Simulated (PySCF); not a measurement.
# C5H5N: electronic structure in real space, part 2 of 3

Aim: take C5H5N and localise its valence orbitals, see where an electron leaves and enters and probe its ring current by NICS.

PySCF 2.14.0; Gaussian basis, gas phase.

## Step 4: Removing and adding an electron (CAM-B3LYP/6-311+g**)

input.py reads:

```python
import numpy as np
from pyscf import gto, scf, dft
from pyscf.scf import atom_ks, atom_hf
from scipy.linalg import block_diag

def solve(mol, dm0=None, hcore=None):
    mf = (dft.UKS if mol.spin else dft.RKS)(mol, xc='camb3lyp')
    mf.grids.level = 3
    mf = mf.density_fit(auxbasis='def2-universal-jkfit')
    mf.conv_tol, mf.max_cycle = 1e-8, 80
    if hcore is not None:
        mf.get_hcore = lambda *args: hcore
    mf.kernel(dm0)
    if not mf.converged:
        mf = mf.newton().run(mf.mo_coeff, mf.mo_occ, max_cycle=30)
    assert mf.converged, 'SCF not converged'
    return mf

mol = gto.M(atom='''
C     -0.00241     1.37360     0.00000
C     -1.19318     0.66485     0.00000
C     -1.13211    -0.72082     0.00000
N      0.00246    -1.39887     0.00000
C      1.13455    -0.71697     0.00000
C      1.19092     0.66889     0.00000
H     -0.00435     2.45444     0.00000
H     -2.14489     1.17360     0.00000
H     -2.03341    -1.32050     0.00000
H      2.03789    -1.31359     0.00000
H      2.14090     1.18087     0.00000
''', basis='6-311+g**', charge=0, spin=0, verbose=4)
mf = solve(mol)
out = dict(e0=mf.e_tot, dm0=mf.make_rdm1(), c=mf.mo_coeff, occ=mf.mo_occ, eps=mf.mo_energy)
for name, dq, spin in [('cation', 1, 1), ('anion', -1, 1)]:
    ion = mol.copy().set(charge=mol.charge + dq, spin=spin).build()
    mi = solve(ion)
    if spin and dq > 0 and mol.nao < 130:
        c, _, stable, _ = mi.stability(return_status=True)
        if not stable:
            mi = solve(ion, mi.make_rdm1(c, mi.mo_occ))
    print(name, 'vertical energy change / eV', (mi.e_tot - mf.e_tot) * 27.211386)
    out.update({'e_' + name: mi.e_tot, 'dm_' + name: mi.make_rdm1(), 's2_' + name: mi.spin_square()[0], 'eps_' + name: mi.mo_energy, 'occ_' + name: mi.mo_occ})
# spherically averaged free atoms, for the promolecule
atm = atom_ks.get_atm_nrks(mol, xc='camb3lyp')
pro = block_diag(*[(atm[a[0]][2] * atm[a[0]][3]) @ atm[a[0]][2].T for a in mol._atom])
np.savez('result.npz', pro=pro, **out)
```

The run is started by

```console
OMP_NUM_THREADS=1 python input.py
```

Standard output:

```text
[ENV] PYSCF_TMPDIR <dir>
[ENV] PYSCF_MAX_MEMORY 1375
[INPUT] verbose = 4
[INPUT] num. atoms = 11
[INPUT] num. electrons = 42
[INPUT] charge = 0
[INPUT] spin (= nelec alpha-beta = 2S) = 0
[INPUT] symmetry False subgroup None
[INPUT] Mole.unit = angstrom
[INPUT] Symbol           X                Y                Z      unit          X                Y                Z       unit  Magmom
[INPUT]  1 C     -0.002410000000   1.373600000000   0.000000000000 AA   -0.004554239960   2.595727804703   0.000000000000 Bohr   0.0
[INPUT]  2 C     -1.193180000000   0.664850000000   0.000000000000 AA   -2.254783417309   1.256384413917   0.000000000000 Bohr   0.0
[INPUT]  3 C     -1.132110000000  -0.720820000000   0.000000000000 AA   -2.139377842881  -1.362152385109   0.000000000000 Bohr   0.0
[INPUT]  4 N      0.002460000000  -1.398870000000   0.000000000000 AA    0.004648726266  -2.643481183870   0.000000000000 Bohr   0.0
[INPUT]  5 C      1.134550000000  -0.716970000000   0.000000000000 AA    2.143988774625  -1.354876939529   0.000000000000 Bohr   0.0
[INPUT]  6 C      1.190920000000   0.668890000000   0.000000000000 AA    2.250512636267   1.264018907460   0.000000000000 Bohr   0.0
[INPUT]  7 H     -0.004350000000   2.454440000000   0.000000000000 AA   -0.008220308642   4.638219389177   0.000000000000 Bohr   0.0
[INPUT]  8 H     -2.144890000000   1.173600000000   0.000000000000 AA   -4.053254667318   2.217782579790   0.000000000000 Bohr   0.0
[INPUT]  9 H     -2.033410000000  -1.320500000000   0.000000000000 AA   -3.842587998952  -2.495383347488   0.000000000000 Bohr   0.0
[INPUT] 10 H      2.037890000000  -1.313590000000   0.000000000000 AA    3.851053971990  -2.482325339967   0.000000000000 Bohr   0.0
[INPUT] 11 H      2.140900000000   1.180870000000   0.000000000000 AA    4.045714660081   2.231520888715   0.000000000000 Bohr   0.0

nuclear repulsion = 207.572642102903
number of shells = 80
number of NR pGTOs = 250
number of NR cGTOs = 162
basis = 6-311+g**
ecp = {}

******** <class 'pyscf.df.df_jk.DFRKS'> ********
method = DFRKS
initial guess = minao
damping factor = 0
level_shift factor = 0
DIIS = <class 'pyscf.scf.diis.CDIIS'>
diis_start_cycle = 1
diis_space = 8
diis_damp = 0
SCF conv_tol = 1e-08
SCF conv_tol_grad = None
SCF max_cycles = 80
direct_scf = False
XC library pyscf.dft.libxc version 7.0.0
    S. Lehtola, C. Steigemann, M. J.T. Oliveira, and M. A.L. Marques.,  SoftwareX 7, 1–5 (2018)
XC functionals = camb3lyp
    T. Yanai, D. P. Tew, and N. C. Handy.,  Chem. Phys. Lett. 393, 51 (2004)
radial grids:
    Treutler-Ahlrichs [JCP 102, 346 (1995); DOI:10.1063/1.469408] (M4) radial grids

becke partition: Becke, JCP 88, 2547 (1988); DOI:10.1063/1.454033
pruning grids: <function nwchem_prune at 0xf11ecbe9b600>
grids dens level: 3
symmetrized grids: False
atomic radii adjust function: <function treutler_atomic_radii_adjust at 0xf11ecbed0540>
small_rho_cutoff = 0
Set gradient conv threshold to 0.0001
Initial guess from minao.
tot grids = 133536
******** <class 'pyscf.df.df.DF'> ********
auxbasis = def2-universal-jkfit
******** <class 'pyscf.df.df.DF'> ********
auxbasis = auxmol.basis = def2-universal-jkfit
init E= -249.436065307249
[... the frontier-level lines of each cycle are left out ...]
cycle= 1 E= -248.182649403629  delta_E= 1.25  |g|= 0.311  |ddm|= 3.39
cycle= 2 E= -248.190014321506  delta_E= -0.00736  |g|= 0.312  |ddm|= 1.42
cycle= 3 E= -248.208985607638  delta_E= -0.019  |g|= 0.0605  |ddm|= 0.595
cycle= 4 E= -248.209592342397  delta_E= -0.000607  |g|= 0.029  |ddm|= 0.0877
cycle= 5 E= -248.209789997083  delta_E= -0.000198  |g|= 0.00665  |ddm|= 0.0698
cycle= 6 E= -248.209801559679  delta_E= -1.16e-05  |g|= 0.00186  |ddm|= 0.016
cycle= 7 E= -248.209802518863  delta_E= -9.59e-07  |g|= 0.000535  |ddm|= 0.00354
cycle= 8 E= -248.209802621696  delta_E= -1.03e-07  |g|= 0.000193  |ddm|= 0.00237
cycle= 9 E= -248.209802631912  delta_E= -1.02e-08  |g|= 5.97e-05  |ddm|= 0.000431
cycle= 10 E= -248.209802633411  delta_E= -1.5e-09  |g|= 1.35e-05  |ddm|= 0.000138
Extra cycle  E= -248.209802633464  delta_E= -5.33e-11  |g|= 9.61e-06  |ddm|= 4.03e-05
converged SCF energy = -248.209802633464

******** <class 'pyscf.df.df_jk.DFUKS'> ********
method = DFUKS
initial guess = minao
damping factor = 0
level_shift factor = 0
DIIS = <class 'pyscf.scf.diis.CDIIS'>
diis_start_cycle = 1
diis_space = 8
diis_damp = 0
SCF conv_tol = 1e-08
SCF conv_tol_grad = None
SCF max_cycles = 80
direct_scf = False
number electrons alpha = 21  beta = 20
XC library pyscf.dft.libxc version 7.0.0
    S. Lehtola, C. Steigemann, M. J.T. Oliveira, and M. A.L. Marques.,  SoftwareX 7, 1–5 (2018)
XC functionals = camb3lyp
    T. Yanai, D. P. Tew, and N. C. Handy.,  Chem. Phys. Lett. 393, 51 (2004)
radial grids:
    Treutler-Ahlrichs [JCP 102, 346 (1995); DOI:10.1063/1.469408] (M4) radial grids

becke partition: Becke, JCP 88, 2547 (1988); DOI:10.1063/1.454033
pruning grids: <function nwchem_prune at 0xf11ecbe9b600>
grids dens level: 3
symmetrized grids: False
atomic radii adjust function: <function treutler_atomic_radii_adjust at 0xf11ecbed0540>
small_rho_cutoff = 0
Set gradient conv threshold to 0.0001
tot grids = 133536
******** <class 'pyscf.df.df.DF'> ********
auxbasis = def2-universal-jkfit
******** <class 'pyscf.df.df.DF'> ********
auxbasis = auxmol.basis = def2-universal-jkfit
init E= -249.436065307249


cycle= 1 E= -247.801701174161  delta_E= 1.63  |g|= 0.291  |ddm|= 2.39
cycle= 2 E= -247.813036217564  delta_E= -0.0113  |g|=  0.3  |ddm|= 1.46
cycle= 3 E= -247.848617372331  delta_E= -0.0356  |g|= 0.0521  |ddm|= 0.605
cycle= 4 E= -247.849779655431  delta_E= -0.00116  |g|= 0.0232  |ddm|= 0.0948
cycle= 5 E= -247.850119612481  delta_E= -0.00034  |g|= 0.00639  |ddm|= 0.0407
cycle= 6 E= -247.850175208815  delta_E= -5.56e-05  |g|= 0.00374  |ddm|= 0.0146
...
cycle= 2 E= -248.064325658979  delta_E= 0.0157  |g|= 0.48  |ddm|= 11.3
cycle= 3 E= -248.172438673339  delta_E= -0.108  |g|= 0.0521  |ddm|=  8.7
cycle= 4 E= -248.173076984806  delta_E= -0.000638  |g|= 0.0421  |ddm|= 0.186
cycle= 5 E= -248.17398529048  delta_E= -0.000908  |g|= 0.00758  |ddm|= 0.321
cycle= 6 E= -248.174043718693  delta_E= -5.84e-05  |g|= 0.00324  |ddm|= 0.031
cycle= 7 E= -248.174058748035  delta_E= -1.5e-05  |g|= 0.00172  |ddm|= 0.0302
cycle= 8 E= -248.174064608134  delta_E= -5.86e-06  |g|= 0.000384  |ddm|= 0.0216
cycle= 9 E= -248.174065455781  delta_E= -8.48e-07  |g|= 0.000177  |ddm|= 0.0126
cycle= 10 E= -248.174065616393  delta_E= -1.61e-07  |g|= 0.000103  |ddm|= 0.00521
cycle= 11 E= -248.174065684362  delta_E= -6.8e-08  |g|= 3.53e-05  |ddm|= 0.00431
cycle= 12 E= -248.174065693575  delta_E= -9.21e-09  |g|= 1.41e-05  |ddm|= 0.00142
Extra cycle  E= -248.174065694263  delta_E= -6.88e-10  |g|= 1.13e-05  |ddm|= 0.000328
converged SCF energy = -248.174065694263  <S^2> = 0.76143795  2S+1 = 2.0114054
anion vertical energy change / eV 0.9724516470600745
Spherically averaged atomic KS for {'C', 'H', 'N'}

******** <class 'pyscf.scf.atom_ks.AtomSphAverageRKS'> ********
method = AtomSphAverageRKS
initial guess = vsap
damping factor = 0
level_shift factor = 0
diis_start_cycle = 1
diis_space = 12
SCF conv_tol = 1e-09
SCF conv_tol_grad = None
SCF max_cycles = 50
direct_scf = True
direct_scf_tol = 1e-13
XC library pyscf.dft.libxc version 7.0.0
    S. Lehtola, C. Steigemann, M. J.T. Oliveira, and M. A.L. Marques.,  SoftwareX 7, 1–5 (2018)
XC functionals = camb3lyp
    T. Yanai, D. P. Tew, and N. C. Handy.,  Chem. Phys. Lett. 393, 51 (2004)
radial grids:
    Treutler-Ahlrichs [JCP 102, 346 (1995); DOI:10.1063/1.469408] (M4) radial grids

becke partition: Becke, JCP 88, 2547 (1988); DOI:10.1063/1.454033
pruning grids: <function nwchem_prune at 0xf11ecbe9b600>
grids dens level: 3
symmetrized grids: False
atomic radii adjust function: <function treutler_atomic_radii_adjust at 0xf11ecbed0540>
User specified grid scheme (100, 434)
small_rho_cutoff = 0
Set gradient conv threshold to 3.16228e-05
tot grids = 24752
init E= 169.996497446837
cycle= 1 E= 169.953653705813  delta_E= -0.0428  |g|=    0  |ddm|= 0.587
cycle= 2 E= 169.941239588745  delta_E= -0.0124  |g|=    0  |ddm|= 0.387
cycle= 3 E= 169.929614467904  delta_E= -0.0116  |g|=    0  |ddm|= 0.19
cycle= 4 E= 169.92926920076  delta_E= -0.000345  |g|=    0  |ddm|= 0.0614
cycle= 5 E= 169.929001500829  delta_E= -0.000268  |g|=    0  |ddm|= 0.0302
cycle= 6 E= 169.928991911027  delta_E= -9.59e-06  |g|=    0  |ddm|= 0.0101
cycle= 7 E= 169.928984643197  delta_E= -7.27e-06  |g|=    0  |ddm|= 0.00501
cycle= 8 E= 169.928984378188  delta_E= -2.65e-07  |g|=    0  |ddm|= 0.00167
cycle= 9 E= 169.928984178083  delta_E= -2e-07  |g|=    0  |ddm|= 0.000832
cycle= 10 E= 169.928984170765  delta_E= -7.32e-09  |g|=    0  |ddm|= 0.000277
cycle= 11 E= 169.928984165242  delta_E= -5.52e-09  |g|=    0  |ddm|= 0.000138
cycle= 12 E= 169.92898416495  delta_E= -2.92e-10  |g|=    0  |ddm|= 1.53e-05
Extra cycle  E= 169.92898416491  delta_E= -4.03e-11  |g|=    0  |ddm|= 2.05e-05
Atomic HF for atom  C  converged. SCF energy = 169.92898416491

******** <class 'pyscf.scf.atom_ks.AtomSphAverageRKS'> ********
method = AtomSphAverageRKS
initial guess = vsap
damping factor = 0
level_shift factor = 0
diis_start_cycle = 1
diis_space = 12
SCF conv_tol = 1e-09
SCF conv_tol_grad = None
SCF max_cycles = 50
direct_scf = True
direct_scf_tol = 1e-13
XC library pyscf.dft.libxc version 7.0.0
    S. Lehtola, C. Steigemann, M. J.T. Oliveira, and M. A.L. Marques.,  SoftwareX 7, 1–5 (2018)
XC functionals = camb3lyp
    T. Yanai, D. P. Tew, and N. C. Handy.,  Chem. Phys. Lett. 393, 51 (2004)
radial grids:
    Treutler-Ahlrichs [JCP 102, 346 (1995); DOI:10.1063/1.469408] (M4) radial grids

becke partition: Becke, JCP 88, 2547 (1988); DOI:10.1063/1.454033
pruning grids: <function nwchem_prune at 0xf11ecbe9b600>
grids dens level: 3
symmetrized grids: False
atomic radii adjust function: <function treutler_atomic_radii_adjust at 0xf11ecbed0540>
User specified grid scheme (100, 434)
small_rho_cutoff = 0
Set gradient conv threshold to 3.16228e-05
tot grids = 24536
init E= 153.30510799786
cycle= 1 E= 153.295938180677  delta_E= -0.00917  |g|=    0  |ddm|= 0.301
cycle= 2 E= 153.292768847909  delta_E= -0.00317  |g|=    0  |ddm|= 0.198
cycle= 3 E= 153.287288350029  delta_E= -0.00548  |g|=    0  |ddm|= 0.101
cycle= 4 E= 153.287249086859  delta_E= -3.93e-05  |g|=    0  |ddm|= 0.0213
cycle= 5 E= 153.287188948179  delta_E= -6.01e-05  |g|=    0  |ddm|= 0.0107
cycle= 6 E= 153.287188466333  delta_E= -4.82e-07  |g|=    0  |ddm|= 0.00236
cycle= 7 E= 153.28718773583  delta_E= -7.31e-07  |g|=    0  |ddm|= 0.00118
cycle= 8 E= 153.287187729947  delta_E= -5.88e-09  |g|=    0  |ddm|= 0.000261
cycle= 9 E= 153.287187721037  delta_E= -8.91e-09  |g|=    0  |ddm|= 0.000131
cycle= 10 E= 153.287187720965  delta_E= -7.17e-11  |g|=    0  |ddm|= 2.88e-05
Extra cycle  E= 153.287187720921  delta_E= -4.36e-11  |g|=    0  |ddm|= 2.25e-05
Atomic HF for atom  N  converged. SCF energy = 153.287187720921

******** <class 'pyscf.scf.atom_ks.AtomSphAverageRKS'> ********
method = AtomSphAverageRKS
initial guess = vsap
damping factor = 0
level_shift factor = 0
diis_start_cycle = 1
diis_space = 12
SCF conv_tol = 1e-09
SCF conv_tol_grad = None
SCF max_cycles = 50
direct_scf = True
direct_scf_tol = 1e-13
XC library pyscf.dft.libxc version 7.0.0
    S. Lehtola, C. Steigemann, M. J.T. Oliveira, and M. A.L. Marques.,  SoftwareX 7, 1–5 (2018)
XC functionals = camb3lyp
    T. Yanai, D. P. Tew, and N. C. Handy.,  Chem. Phys. Lett. 393, 51 (2004)
radial grids:
    Treutler-Ahlrichs [JCP 102, 346 (1995); DOI:10.1063/1.469408] (M4) radial grids

becke partition: Becke, JCP 88, 2547 (1988); DOI:10.1063/1.454033
pruning grids: <function nwchem_prune at 0xf11ecbe9b600>
grids dens level: 3
symmetrized grids: False
atomic radii adjust function: <function treutler_atomic_radii_adjust at 0xf11ecbed0540>
User specified grid scheme (100, 434)
small_rho_cutoff = 0
Set gradient conv threshold to 3.16228e-05
tot grids = 26240
init E= 207.167909743409
cycle= 1 E= 207.159073978574  delta_E= -0.00884  |g|=    0  |ddm|= 0.235
cycle= 2 E= 207.159064128868  delta_E= -9.85e-06  |g|=    0  |ddm|= 0.00474
cycle= 3 E= 207.159064110794  delta_E= -1.81e-08  |g|=    0  |ddm|= 0.000368
cycle= 4 E= 207.159064110755  delta_E= -3.89e-11  |g|=    0  |ddm|= 6.64e-06
Extra cycle  E= 207.159064110755  delta_E= -1.14e-13  |g|=    0  |ddm|= 9.53e-07
Atomic HF for atom  H  converged. SCF energy = 207.159064110755
```

Run time: 2.6 min. Hardware: 1 thread of Arm Neoverse V1, shared host; peak memory 0.85 GiB.

The free atoms at the end serve only for the promolecule density; their printed energies are not used.

(Continued in part 3 of 3.)
